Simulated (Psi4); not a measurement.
**CH2ClF (chlorofluoromethane): wB97M-V/aug-cc-pVDZ**

Aim: the vertical electron affinity of CH2ClF (chlorofluoromethane) at wB97M-V/aug-cc-pVDZ, from 2 runs. 

The calculation is run with Psi4 1.11.

1 further run of the same task is left out (set aside as unsound or not needed).

**Experimental background.**

From NIST CCCBDB, for the gas: dipole moment 1.82 D.

The results are compared with them further down.

## (1) The structure to begin with

CH2ClF has 5 atoms, charge 0, and is taken as a singlet. As SMILES, `FCCl`. The coordinates come from a PBE0-D4/def2-TZVP relaxation.

Bond lengths: F1–C2 1.355 Å, C2–Cl3 1.766 Å, C2–H4 1.089 Å, C2–H5 1.089 Å. Angles: F1–C2–Cl3 110.5°, F1–C2–H4 109.3°, F1–C2–H5 109.3°, Cl3–C2–H4 107.8°, Cl3–C2–H5 107.8°, H4–C2–H5 112.3°.

## (2) The energy at wB97M-V/aug-cc-pVDZ

File job.json:

```json
{
 "schema_name": "qcschema_input",
 "schema_version": 1,
 "molecule": {
  "schema_name": "qcschema_molecule",
  "schema_version": 2,
  "symbols": ["F", "C", "Cl", "H", "H"],
  "geometry": [-1.83388472, 1.05922929, 1.44847507, 0.15790551, 0.16879034, 0.1097364, -0.79929746, -2.32982444, -1.88606006, 1.5724978, -0.57183113, 1.408942, 0.90275996, 1.67367374, -1.08107452],
  "molecular_charge": 0,
  "molecular_multiplicity": 1,
  "fix_symmetry": "c1",
  "fix_com": true,
  "fix_orientation": true
 },
 "driver": "energy",
 "model": {
  "method": "wb97m-v",
  "basis": "aug-cc-pVDZ"
 },
 "keywords": {
  "puream": true,
  "e_convergence": 1e-09,
  "d_convergence": 1e-08,
  "scf_type": "pk",
  "dft_radial_points": 99,
  "dft_spherical_points": 590
 }
}
```

Run with:

```bash
$ psi4 --qcschema job.json -n 1 --memory 2200MB
```

stdout:

```text
[...]
  Running in c1 symmetry.
[...]
  Nuclear repulsion =  101.669889247299864
[...]
  Multiplicity = 1
[...]
  Nalpha       = 17
  Nbeta        = 17
[...]
    Number of basis functions: 91
[...]
   @RKS iter   1:  -599.26337403437992   -3.01605e-01   2.97691e-03 ADIIS/DIIS
[...]
   @RKS iter  11:  -599.29788396460731   -9.77707e-12   5.24090e-09 DIIS
[...]
    Orbital Energies [Eh]
    ---------------------
    Doubly Occupied:
       1A   -101.894473     2A    -24.952551     3A    -10.505301
       4A     -9.660287     5A     -7.364783     6A     -7.355984
       7A     -7.355420     8A     -1.379311     9A     -0.996985
      10A     -0.812321    11A     -0.649204    12A     -0.648763
      13A     -0.610335    14A     -0.502297    15A     -0.487011
      16A     -0.431029    17A     -0.412943
[...]
  @RKS Final Energy:  -599.29788396460731
   => Energetics <=
    Nuclear Repulsion Energy =            101.6698892472998637
    One-Electron Energy =               -1028.7845888681783890
    Two-Electron Energy =                 361.4640351357829218
    DFT Exchange-Correlation Energy =     -33.7873675603100665
    Empirical Dispersion Energy =           0.0000000000000000
    VV10 Nonlocal Energy =                  0.1401480807983798
    Total Energy =                       -599.2978839646073084
[...]
 Multipole Moments:
 ------------------------------------------------------------------------------------
     Multipole            Electronic (a.u.)      Nuclear  (a.u.)        Total (a.u.)
 ------------------------------------------------------------------------------------
 L = 1.  Multiply by 2.5417464519 to convert [e a0] to [Debye]
 Dipole X            :         27.3412994          -26.6703285            0.6709709
 Dipole Y            :         28.2195304          -27.9593672            0.2601632
 Dipole Z            :         18.0946025          -18.0404595            0.0541430
 Magnitude           :                                                    0.7216774
[...]
```

The result, in JSON:

```text
{
 "driver": "energy",
 "model": {
  "method": "wb97m-v",
  "basis": "aug-cc-pVDZ"
 },
 "success": true,
 "return_result": -599.2978839646073,
 "properties": {
  "calcinfo_nbasis": 91,
  "calcinfo_nmo": 91,
  "calcinfo_nalpha": 17,
  "calcinfo_nbeta": 17,
  "calcinfo_natom": 5,
  "nuclear_repulsion_energy": 101.66988924729986,
  "return_energy": -599.2978839646073,
  "scf_one_electron_energy": -1028.7845888681784,
  "scf_two_electron_energy": 361.4640351357829,
  "scf_vv10_energy": 0.14014808079837981,
  "scf_xc_energy": -33.78736756031007,
  "scf_dipole_moment": [0.6709709011468057, 0.2601631611085615, 0.05414302234990487],
  "scf_total_energy": -599.2978839646073,
  "scf_iterations": 11
 }
}
```

Wall time 50 s (1 thread of Intel Xeon 6975P-C (Granite Rapids), shared host); peak memory 1.4 GiB.

## (3) The doublet anion at the same level

File job.in:

```
memory 2200 MB

molecule m {
  -1 2
  F
  C 1 1.354563
  Cl 2 1.766415 1 110.48425
  H 2 1.089325 1 109.25586 3 -118.39153
  H 2 1.089323 4 112.30057 1 121.38929
  symmetry c1
}

set reference uks
set puream true
set e_convergence 1e-09
set d_convergence 1e-08
set scf_type pk
set dft_radial_points 99
set dft_spherical_points 590
set maxiter 100

e_tot = energy('wb97m-v/aug-cc-pVDZ')
```

Run with:

```bash
$ psi4 -n 1 job.in job.out
```

job.out:

```text
[...]
  Running in c1 symmetry.
[...]
  Nuclear repulsion =  101.669878363896174
[...]
  Multiplicity = 2
[...]
  Nalpha       = 18
  Nbeta        = 17
[...]
    Number of basis functions: 91
[...]
   @UKS iter   1:  -599.06261494774617   -1.00847e-01   5.19195e-03 ADIIS/DIIS
[...]
   @UKS iter  18:  -599.26478313026360   -7.04858e-12   5.77475e-09 DIIS
[...]
   @S^2 Observed:                7.505952800E-01
[...]
    Orbital Energies [Eh]
    ---------------------
    Alpha Occupied:
       1A   -101.751773     2A    -24.805064     3A    -10.344757
       4A     -9.517514     5A     -7.221642     6A     -7.213467
       7A     -7.212892     8A     -1.231386     9A     -0.851456
      10A     -0.660453    11A     -0.498049    12A     -0.495577
      13A     -0.464547    14A     -0.352320    15A     -0.339939
      16A     -0.290047    17A     -0.268236    18A      0.041694
    Alpha Virtual:
      19A      0.140430    20A      0.148605    21A      0.156448
      22A      0.180198    23A      0.206505    24A      0.212341
      25A      0.235048    26A      0.241128    27A      0.288284
[...]
  @UKS Final Energy:  -599.26478313026360
   => Energetics <=
    Nuclear Repulsion Energy =            101.6698783638961743
    One-Electron Energy =               -1033.7590859440870190
    Two-Electron Energy =                 366.4874184425246426
    DFT Exchange-Correlation Energy =     -33.8052290544568947
    Empirical Dispersion Energy =           0.0000000000000000
    VV10 Nonlocal Energy =                  0.1422350618594041
    Total Energy =                       -599.2647831302635950
[...]
 Multipole Moments:
 ------------------------------------------------------------------------------------
     Multipole            Electronic (a.u.)      Nuclear  (a.u.)        Total (a.u.)
 ------------------------------------------------------------------------------------
 L = 1.  Multiply by 2.5417464519 to convert [e a0] to [Debye]
 Dipole X            :          0.0000101           -0.0000052            0.0000049
 Dipole Y            :         -5.1307372            2.4451299           -2.6856074
 Dipole Z            :         -2.1234633            1.3863250           -0.7371383
 Magnitude           :                                                    2.7849344
[...]
```

It took 87 s on 1 thread of Intel Xeon 6975P-C (Granite Rapids), shared host; peak memory 1.4 GiB.

## (4) What came out

Level: wB97M-V/aug-cc-pVDZ.

```
                                         quantity          value
                     singlet CH2ClF: total energy  -599.29788 Eh
                    singlet CH2ClF: dipole moment         1.83 D
                      singlet CH2ClF: HOMO energy      -11.24 eV
                      singlet CH2ClF: LUMO energy        0.40 eV
                    singlet CH2ClF: HOMO–LUMO gap       11.63 eV
                      doublet anion: total energy  -599.26478 Eh
doublet anion: HOMO energy (highest over α and β)        1.13 eV
 doublet anion: LUMO energy (lowest over α and β)        3.82 eV
                              doublet anion: ⟨S²⟩          0.751
vertical electron affinity (to the doublet anion)      -0.901 eV
```

**Reading.** The anion lies 0.90 eV (86.9 kJ/mol) above the neutral: the electron isn't bound at this level, and such a value depends on the basis. At wB97M-V/aug-cc-pVDZ: The measured dipole moment is 1.82 D (NIST CCCBDB); the computed value is 0.01 D (0.8 %) too high. The HOMO (doublet anion) lies at positive energy, 1.13 eV; only total energies tell whether the electron is bound.
